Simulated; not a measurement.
**C3H4F2O: a spread of methods and bases**

How do the results and run time of C3H4F2O respond when the settings are drawn wide?

Program: an electronic-structure code, Gaussian basis. Level of theory: the settings change from run to run. These are calculated values, not measurements.

## (1) The geometry

An earlier PBE0-D4 in a triple-zeta def2 set relaxation fixed the geometry.

SMILES `C/C(F)=C(/O)F`, 10 atoms, charge 0, spin multiplicity 1.

Atoms are counted from 1 here; the program's logs count them from 0.

Bond lengths: C1–C2 1.476 Å, C1–H7 1.094 Å, C1–H8 1.094 Å, C1–H9 1.089 Å, C2–F3 1.345 Å, C2–C4 1.326 Å, C4–O5 1.334 Å, C4–F6 1.341 Å, O5–H10 0.965 Å. Angles: C2–C1–H7 110.5°, C2–C1–H8 110.5°, C2–C1–H9 110.6°, H7–C1–H8 107.7°, H7–C1–H9 108.7°, H8–C1–H9 108.7°, C1–C2–F3 114.8°, C1–C2–C4 127.4°, F3–C2–C4 117.7°, C2–C4–O5 125.7°, C2–C4–F6 120.3°, O5–C4–F6 113.9°, C4–O5–H10 109.7°.

## (2) wPBEh/6-31G

Contents of in.yaml:

```yaml
crystal:
  periodic: [false, false, false]
  atoms:
    - {symbol: C, position_ang: [-0.635751, -1.013369, 0.876052]}
    - {symbol: C, position_ang: [0.263288, -0.392793, -0.116947]}
    - {symbol: F, position_ang: [1.207973, -1.211771, -0.613598]}
    - {symbol: C, position_ang: [0.221011, 0.850572, -0.576440]}
    - {symbol: O, position_ang: [0.967371, 1.340101, -1.567479]}
    - {symbol: F, position_ang: [-0.675517, 1.721195, -0.089177]}
    - {symbol: H, position_ang: [-0.065743, -1.372127, 1.737817]}
    - {symbol: H, position_ang: [-1.154118, -1.871721, 0.438633]}
    - {symbol: H, position_ang: [-1.377917, -0.295768, 1.221985]}
    - {symbol: H, position_ang: [1.332304, 2.194381, -1.307947]}
basis:
  gaussian: {orbitals: 6-31G}
hamiltonian: {xc: {name: wPBEh}}
output: {forces: true}
```

The run is started by

```console
> dft run in.yaml --threads 4 --pin off --events-out ev --progress --plain --max-ram 10444MiB
```

The program printed, cut to the lines that bear on the results:

```text
Functional definition: wPBEh
  name "wPBEh"
  cite "Heyd, Scuseria & Ernzerhof, J. Chem. Phys. 118, 8207 (2003) doi:10.1063/1.1564060"
  cite "Krukau, Vydrov, Izmaylov & Scuseria, J. Chem. Phys. 125, 224106 (2006) doi:10.1063/1.2404663"
  cite "Heyd & Scuseria, J. Chem. Phys. 120, 7274 (2004) doi:10.1063/1.1668634"
  cite "Ernzerhof & Perdew, J. Chem. Phys. 109, 3313 (1998) doi:10.1063/1.476928"
  cite "Perdew, Burke & Ernzerhof, Phys. Rev. Lett. 77, 3865 (1996) doi:10.1103/PhysRevLett.77.3865"
  parent pbe
[...]
734 factors; integrals over basis functions are off by at most 2.4e-4 eV
101 factors; integrals over basis functions are off by at most 2.2e-7 eV
[...]
mean field -10642.75725892 eV, -391.1141153454 hartree, gradient 5.7e-6 eV, S^2 0.000000; 0 other end points of the search recorded, 0 dependent functions left out
[...]
reference -10642.75727746 eV, -391.1141160266 hartree; 24, 24 occupied and 38, 38 virtual orbitals, 734 factors
Total energy: -10642.75727746 eV, -391.1141160266 hartree
Atom 0 at    -0.635751    -1.013369     0.876052 Å, force    -0.044332     0.079099     0.022426 eV/Å
Atom 1 at     0.263288    -0.392793    -0.116947 Å, force    -1.087542     0.734066     0.612227 eV/Å
Atom 2 at     1.207973    -1.211771    -0.613598 Å, force     1.336208    -1.169601    -0.682539 eV/Å
Atom 3 at     0.221011     0.850572    -0.576440 Å, force     0.446307    -1.615143     0.072694 eV/Å
Atom 4 at     0.967371     1.340101    -1.567479 Å, force     0.500140     0.089613    -0.805290 eV/Å
Atom 5 at    -0.675517     1.721195    -0.089177 Å, force    -1.460855     1.348589     0.822960 eV/Å
Atom 6 at    -0.065743    -1.372127     1.737817 Å, force     0.009283    -0.042595     0.071119 eV/Å
Atom 7 at    -1.154118    -1.871721     0.438633 Å, force    -0.047140    -0.062986    -0.001922 eV/Å
Atom 8 at    -1.377917    -0.295768     1.221985 Å, force    -0.078193     0.019771     0.056184 eV/Å
Atom 9 at     1.332304     2.194381    -1.307947 Å, force     0.426124     0.619188    -0.167859 eV/Å
Dipole moment:    -0.032535     0.237358     0.324622 e Å
```

It took 1.1 s on 4 threads of Arm Neoverse V1, shared host.

Largest force 2.152 eV/Å, dipole 1.94 D.

## (3) BLYP/cc-pVTZ

Set apart from the defaults: charge +1, multiplicity 2, coordinates scaled by 0.92, relativity set to none, high accuracy.

Contents of in.yaml:

```yaml
crystal:
  periodic: [false, false, false]
  atoms:
    - {symbol: C, position_ang: [-0.584891, -0.932300, 0.805968]}
    - {symbol: C, position_ang: [0.242225, -0.361369, -0.107591]}
    - {symbol: F, position_ang: [1.111335, -1.114830, -0.564510]}
    - {symbol: C, position_ang: [0.203330, 0.782526, -0.530325]}
    - {symbol: O, position_ang: [0.889981, 1.232893, -1.442081]}
    - {symbol: F, position_ang: [-0.621476, 1.583499, -0.082043]}
    - {symbol: H, position_ang: [-0.060484, -1.262357, 1.598791]}
    - {symbol: H, position_ang: [-1.061788, -1.721984, 0.403542]}
    - {symbol: H, position_ang: [-1.267684, -0.272106, 1.124226]}
    - {symbol: H, position_ang: [1.225720, 2.018831, -1.203311]}
basis:
  gaussian: {orbitals: cc-pVTZ}
total_charge: 1
magnetization: {spin_polarized: true, initial_magnetization: 1}
hamiltonian: {xc: {name: BLYP}, pseudopotentials: {relativity: none}}
accuracy: high
output: {forces: true}
```

Launched as before.

The program printed, cut to the lines that bear on the results:

```text
Functional definition: BLYP
  name "BLYP"
  cite "Becke, Phys. Rev. A 38, 3098 (1988) doi:10.1103/PhysRevA.38.3098"
  cite "Lee, Yang & Parr, Phys. Rev. B 37, 785 (1988) doi:10.1103/PhysRevB.37.785"
[...]
4220 factors; integrals over basis functions are off by at most 1.1e-8 eV
[...]
mean field -10646.68155504 eV, -391.2583305679 hartree, gradient 2.2e-8 eV, S^2 0.751049; 0 other end points of the search recorded, 0 dependent functions left out
[...]
reference -10646.68160527 eV, -391.2583324137 hartree; 24, 23 occupied and 212, 213 virtual orbitals, 4220 factors
Total energy: -10646.68160527 eV, -391.2583324137 hartree
Atom 0 at    -0.584891    -0.932300     0.805968 Å, force    -1.010912     0.622986     0.804664 eV/Å
Atom 1 at     0.242225    -0.361369    -0.107591 Å, force    -0.200834    -9.146426     3.452801 eV/Å
Atom 2 at     1.111335    -1.114830    -0.564510 Å, force     4.150576    -3.131017    -2.329427 eV/Å
Atom 3 at     0.203330     0.782526    -0.530325 Å, force    -0.816920     8.158350    -3.219308 eV/Å
Atom 4 at     0.889981     1.232893    -1.442081 Å, force     2.259357    -3.536434    -5.150025 eV/Å
Atom 5 at    -0.621476     1.583499    -0.082043 Å, force    -4.035015     3.639322     2.817733 eV/Å
Atom 6 at    -0.060484    -1.262357     1.598791 Å, force     2.014125    -1.509804     3.110201 eV/Å
Atom 7 at    -1.061788    -1.721984     0.403542 Å, force    -1.794402    -3.250007    -1.495410 eV/Å
Atom 8 at    -1.267684    -0.272106     1.124226 Å, force    -2.813109     2.298696     1.463974 eV/Å
Atom 9 at     1.225720     2.018831    -1.203311 Å, force     2.247134     5.854334     0.544797 eV/Å
Dipole moment:    -0.011507     0.166294     0.229776 e Å
```

It took 18 s on 4 threads of Arm Neoverse V1, shared host; peak memory 1.5 GiB.

Largest force 9.779 eV/Å, ⟨S²⟩ 0.751.

## (4) B3LYP/def2-SVP

Options: D4 dispersion.

Contents of in.yaml:

```yaml
crystal:
  periodic: [false, false, false]
  atoms:
    - {symbol: C, position_ang: [-0.635751, -1.013369, 0.876052]}
    - {symbol: C, position_ang: [0.263288, -0.392793, -0.116947]}
    - {symbol: F, position_ang: [1.207973, -1.211771, -0.613598]}
    - {symbol: C, position_ang: [0.221011, 0.850572, -0.576440]}
    - {symbol: O, position_ang: [0.967371, 1.340101, -1.567479]}
    - {symbol: F, position_ang: [-0.675517, 1.721195, -0.089177]}
    - {symbol: H, position_ang: [-0.065743, -1.372127, 1.737817]}
    - {symbol: H, position_ang: [-1.154118, -1.871721, 0.438633]}
    - {symbol: H, position_ang: [-1.377917, -0.295768, 1.221985]}
    - {symbol: H, position_ang: [1.332304, 2.194381, -1.307947]}
basis:
  gaussian: {orbitals: def2-SVP}
hamiltonian: {xc: {name: B3LYP}, dispersion: d4}
```

Launched as before.

The program printed, cut to the lines that bear on the results:

```text
Functional definition: B3LYP
  name "B3LYP"
  cite "Stephens, Devlin, Chabalowski & Frisch, J. Phys. Chem. 98, 11623 (1994) doi:10.1021/j100096a001"
  cite "Becke, Phys. Rev. A 38, 3098 (1988) doi:10.1103/PhysRevA.38.3098"
  cite "Lee, Yang & Parr, Phys. Rev. B 37, 785 (1988) doi:10.1103/PhysRevB.37.785"
  cite "Vosko, Wilk & Nusair, Can. J. Phys. 58, 1200 (1980) doi:10.1139/p80-159"
[...]
1145 factors; their error is unknown
[...]
mean field -10647.85038692 eV, -391.3012843470 hartree, gradient 5.0e-5 eV, S^2 0.000000; 0 other end points of the search recorded, 0 dependent functions left out
reference -10647.85057877 eV, -391.3012913974 hartree; 24, 24 occupied and 80, 80 virtual orbitals, 1145 factors
Total energy: -10648.11402982 eV, -391.3109730448 hartree
```

Run time: 0.95 s. Hardware: 4 threads of Arm Neoverse V1, shared host.

## (5) r2SCAN0/def2-mTZVPP

Options: a grid of angular degree 11, the search for lower states set to full.

Edit in.yaml of step 4 so:

```diff
@@ -14,3 +14,5 @@
 basis:
-  gaussian: {orbitals: def2-SVP}
-hamiltonian: {xc: {name: B3LYP}, dispersion: d4}
+  gaussian: {orbitals: def2-mTZVPP, final_grid: {core_spheres: 5, valence_spheres: 4, degree: 11}}
+hamiltonian: {xc: {name: r2SCAN0}}
+scf: {lower_state_search: full}
+output: {forces: true}
```

Same command.

The program printed, cut to the lines that bear on the results:

```text
Functional definition: r2SCAN0
  name "r2SCAN0"
  cite "Bursch, Neugebauer, Ehlert & Grimme, J. Chem. Phys. 156, 134105 (2022) doi:10.1063/5.0086040"
  cite "Furness, Kaplan, Ning, Perdew & Sun, J. Phys. Chem. Lett. 11, 8208 (2020) doi:10.1021/acs.jpclett.0c02405"
  cite "Furness, Kaplan, Ning, Perdew & Sun, J. Phys. Chem. Lett. 11, 9248 (2020) doi:10.1021/acs.jpclett.0c03077"
  parent r2scan
[...]
1261 factors; their error is unknown
[...]
mean field -10653.70810097 eV, -391.5165513678 hartree, gradient 3.9e-5 eV, S^2 0.000000; 0 other end points of the search recorded, 0 dependent functions left out
[...]
reference -10653.70810683 eV, -391.5165515834 hartree; 24, 24 occupied and 125, 125 virtual orbitals, 1261 factors
Total energy: -10653.70810683 eV, -391.5165515834 hartree
Atom 0 at    -0.635751    -1.013369     0.876052 Å, force    -0.230030    -0.219724     0.306285 eV/Å
Atom 1 at     0.263288    -0.392793    -0.116947 Å, force    -0.109724     0.474409    -0.088202 eV/Å
Atom 2 at     1.207973    -1.211771    -0.613598 Å, force    -0.015171     0.007457    -0.029742 eV/Å
Atom 3 at     0.221011     0.850572    -0.576440 Å, force     0.164698    -0.406942    -0.110651 eV/Å
Atom 4 at     0.967371     1.340101    -1.567479 Å, force     0.084544     0.186149     0.155132 eV/Å
Atom 5 at    -0.675517     1.721195    -0.089177 Å, force     0.018360     0.001694    -0.002197 eV/Å
Atom 6 at    -0.065743    -1.372127     1.737817 Å, force    -0.015349     0.102153    -0.169105 eV/Å
Atom 7 at    -1.154118    -1.871721     0.438633 Å, force     0.118524     0.160845     0.011378 eV/Å
Atom 8 at    -1.377917    -0.295768     1.221985 Å, force     0.186286    -0.043396    -0.123524 eV/Å
Atom 9 at     1.332304     2.194381    -1.307947 Å, force    -0.202140    -0.262644     0.050626 eV/Å
Dipole moment:    -0.041907     0.210857     0.253816 e Å
```

Wall time 1.9 s (4 threads of Arm Neoverse V1, shared host); peak memory 0.33 GiB.

Largest force 0.495 eV/Å, dipole 1.60 D.

## (6) SPW92/def2-SVPD

Set apart from the defaults: the search for lower states set to full.

Edit in.yaml of step 5 so:

```diff
@@ -14,4 +14,4 @@
 basis:
-  gaussian: {orbitals: def2-mTZVPP, final_grid: {core_spheres: 5, valence_spheres: 4, degree: 11}}
-hamiltonian: {xc: {name: r2SCAN0}}
+  gaussian: {orbitals: def2-SVPD}
+hamiltonian: {xc: {name: SPW92}}
 scf: {lower_state_search: full}
```

Same command.

The program printed, cut to the lines that bear on the results:

```text
Functional definition: SPW92
  name "SPW92"
  cite "Dirac, Proc. Camb. Phil. Soc. 26, 376 (1930) doi:10.1017/S0305004100016108"
  cite "Slater, Phys. Rev. 81, 385 (1951) doi:10.1103/PhysRev.81.385"
  cite "Perdew & Wang, Phys. Rev. B 45, 13244 (1992) doi:10.1103/PhysRevB.45.13244"
[...]
1318 factors; their error is unknown
[...]
mean field -10570.84144792 eV, -388.4712580373 hartree, gradient 4.6e-5 eV, S^2 0.000000; 0 other end points of the search recorded, 0 dependent functions left out
[...]
reference -10570.84149310 eV, -388.4712596977 hartree; 24, 24 occupied and 137, 137 virtual orbitals, 1318 factors
Total energy: -10570.84149310 eV, -388.4712596977 hartree
Atom 0 at    -0.635751    -1.013369     0.876052 Å, force     0.477262     0.311323    -0.523423 eV/Å
Atom 1 at     0.263288    -0.392793    -0.116947 Å, force    -0.018214    -0.999115     0.382905 eV/Å
Atom 2 at     1.207973    -1.211771    -0.613598 Å, force    -0.071188     0.107728     0.034980 eV/Å
Atom 3 at     0.221011     0.850572    -0.576440 Å, force     0.074646     0.854296    -0.502388 eV/Å
Atom 4 at     0.967371     1.340101    -1.567479 Å, force    -0.406348    -0.671619     0.095577 eV/Å
Atom 5 at    -0.675517     1.721195    -0.089177 Å, force    -0.000141    -0.034573     0.024392 eV/Å
Atom 6 at    -0.065743    -1.372127     1.737817 Å, force     0.295092    -0.183830     0.448233 eV/Å
Atom 7 at    -1.154118    -1.871721     0.438633 Å, force    -0.270917    -0.444906    -0.226515 eV/Å
Atom 8 at    -1.377917    -0.295768     1.221985 Å, force    -0.396819     0.416025     0.175139 eV/Å
Atom 9 at     1.332304     2.194381    -1.307947 Å, force     0.316628     0.644672     0.091098 eV/Å
Dipole moment:    -0.039150     0.206555     0.251928 e Å
```

Run time: 1.1 s. Hardware: 4 threads of Arm Neoverse V1, shared host.

Largest force 1.070 eV/Å, dipole 1.58 D.

(Part 1 of 2 ends here.)
